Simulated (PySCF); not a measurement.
Molecule: `CC=O`, C$_{2}$H$_{4}$O.

Atom-mapped SMILES (the numbers label the heavy atoms): `[CH3:1][CH:2]=[O:3]` (H(Xn): hydrogen on atom n).

Spin–spin couplings on one PBE0-D3(BJ)/def2-SVP geometry, PySCF 2.14.0 with density-fitted response routines, gas phase, non-relativistic, equivalent pairs averaged; isotopes $^{13}$C, $^{1}$H; functional B3LYP.

Reference values (Hz): $^{1}J$(C1,H(C1)) = 126.3 (measured; gas, zero-density limit; Jackowski, Chemistry 2025, 7, 16); $^{1}J$(C1,C2) = 40.2 (measured; gas, zero-density limit; Jackowski, Chemistry 2025, 7, 16); $^{1}J$(C2,H(C2)) = 169.8 (measured; gas, zero-density limit; Jackowski, Chemistry 2025, 7, 16).

How do the couplings (Hz) change with the basis set? Times are CPU seconds on shared hosts with different chips, so compare them loosely. Far from the basis limit: 6-31G*, pcJ-0, 6-31G-J, def2-TZVP, cc-pVTZ.

Results:


| basis set | functions | $^{1}J$(C1,H(C1)) | $^{1}J$(C1,C2) | $^{1}J$(C2,H(C2)) | mean abs. error | core-s |
| --- | --- | --- | --- | --- | --- | --- |
| 6-31G* | 50 | 143.2 | 51.5 | 169.0 | 9.7 | 2 |
| pcJ-0 | 51 | 114.8 | 29.4 | 152.9 | 13.1 | 1.7 |
| 6-31G-J | 52 | 138.4 | 41.5 | 180.0 | 7.9 | 1.7 |
| def2-TZVP | 117 | 126.8 | 41.6 | 165.4 | 2.1 | 4.1 |
| pcJ-1 | 121 | 134.4 | 43.6 | 172.9 | 4.8 | 5.3 |
| cc-pVTZ | 146 | 118.9 | 34.1 | 159.5 | 8.0 | 5.3 |
| aug-cc-pVTZ-J | 218 | 135.2 | 40.9 | 177.2 | 5.7 | 9.5 |
| pcJ-2 | 249 | 133.8 | 40.4 | 175.1 | 4.3 | 12 |

Errors compare magnitudes, without vibrational corrections, and the largest couplings weigh most in the mean. Closest: def2-TZVP; furthest: pcJ-0.

The Fermi-contact term samples the wavefunction at the nucleus, which is why sets with added tight s functions (names with J) are made for couplings. Agreement of an ordinary basis with the reference is then largely a cancellation of errors.
